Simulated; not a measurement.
## Band gap of cubic BN: levels of theory against measurement

Reference value: 6.2 eV (measured, 300 K, no zero-point or thermal correction; as tabulated in arXiv:1206.3780).

What do LDA, PBE, r²SCAN-D4, PBE0, Hartree–Fock give, and how far is each from the reference?


```tsv
level (code)	value (eV)	cell (Å³/atom)	difference (eV)
LDA	4.36 (indirect)	5.91	-1.84
PBE	4.47 (indirect)	5.91	-1.73
r²SCAN-D4	5.01 (indirect)	5.85	-1.19
PBE0	6.55 (indirect)	5.91	+0.35
Hartree–Fock	13.72 (indirect)	5.91	+7.52
```

Once the reference is moved by up to 0.43 eV (a margin picked here for doubts on the reference and the settings, and for temperature and zero-point motion) and values within 0.03 eV count as equal, the nearest can be PBE0 (+0.35 eV) or r²SCAN-D4 (-1.19 eV). Among them Hartree–Fock (+7.52 eV) misses by most.

Density-functional gaps are differences of (generalised) Kohn–Sham levels of a static lattice; semilocal ones lie below quasiparticle gaps as a rule. Measured gaps hold zero-point and thermal shifts unless a correction is named.  Values are at the measured cell; r²SCAN-D4 at the level's own equilibrium cell. Cutoffs and k meshes differ between the levels. The program's density-functional and Hartree–Fock values are scalar-relativistic unless marked +SOC, with PAW data made under PBE.

Differences are worked out from the printed values.

The program is an electronic-structure code.
